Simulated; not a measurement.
fcc Ir was calculated with PBEsol (plane waves, PAW).

Numerical settings: plane-wave cutoff 520 eV, 30×30×30 k mesh, Fermi–Dirac smearing 0.076 eV (set by the program), no spin polarisation, scalar-relativistic PAW data made under PBE.

The cell has the measured lattice: a = 3.839 Å, b = 3.839 Å, c = 3.839 Å, α = 90.00°, β = 90.00°, γ = 90.00°.

Q: Predict the Young modulus, elastic constant C44, Voigt–Reuss–Hill bulk modulus, elastic constant C11 and elastic constant C12.

A: 
- Young modulus = 588 GPa
- elastic constant C44 = 276 GPa
- Voigt–Reuss–Hill bulk modulus = 373 GPa
- elastic constant C11 = 627 GPa
- elastic constant C12 = 246 GPa

Measured, for comparison: elastic constant C44 262 GPa, elastic constant C11 590 GPa, elastic constant C12 249 GPa (temperature not stated, no zero-point or thermal correction; as tabulated in Mehl and Papaconstantopoulos (1996), arXiv:mtrl-th/9602003). Computed (rounded) less measured: elastic constant C44 +5 %, elastic constant C11 +6 %, elastic constant C12 -1 %.

Note: the cell isn't this level's own, so it is under some stress (about 2.5 GPa of tension), which shifts the stiffness.

Elastic constants are with the ions relaxed.

Spin–orbit coupling is not included.

The computed numbers hold no vibrational or temperature effects.

The result took roughly 4 core-minutes.
